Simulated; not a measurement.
System: rock-salt CdO. Method: r²SCAN50 (plane waves, PAW).

Numerical settings: plane-wave cutoff 520 eV, 10×10×10 k mesh, Fermi–Dirac smearing 0.01 eV, scalar-relativistic PAW data made under PBE.

Properties against volume:

| V (Å³/atom) | P (GPa) | direct gap at Γ (eV) | smallest gap on the k mesh (eV) |
|---|---|---|---|
| 11.853 | 10.99 | 6.205 | 4.370 |
| 12.165 | 5.63 | 5.974 | 4.273 |
| 12.477 | 0.96 | 5.757 | 4.180 |
| 12.789 | -3.09 | 5.552 | 4.090 |
| 12.962 | -5.10 | 5.443 | 4.040 |
| 13.101 | -6.62 | 5.358 | 4.001 |

The fundamental gap (4.16 eV at the equilibrium volume, on the SCF mesh) lies elsewhere than Γ–Γ.

Measured, for comparison: band gap 0.84 eV (100 K, zero-point motion not removed, lower of two indirect gaps; as tabulated in Menéndez-Proupin et al. (2004), arXiv:cond-mat/0405700).

Spin–orbit coupling is not included.
